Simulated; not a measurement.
With DFT-LDA with PAW potentials, Pd in the fcc (Cu type) structure (Fm-3m) relaxes to a = 3.839 Å. Pd has 12 nearest neighbours from 2.71 Å (cuboctahedral).

Electronic character: metallic (no gap).

Measured, for comparison: a (Å) 3.876 [static lattice; 0 K; as given in Daniel Mejia-Rodriguez, S. B. Trickey, Physical review. B. (2018), arXiv:1807.09216] against 3.839. The calculation is for a static lattice.

The LDA relaxation kept the symmetry of its start. The run is not spin-polarised. Scalar-relativistic: spin–orbit coupling is off unless named, which matters more the heavier the elements.

Potentials: the earlier of the program's two PAW sets. The files were generated under PBE; for other functionals the program regenerates the frozen cores, and for LDA and PBEsol the local potential too.
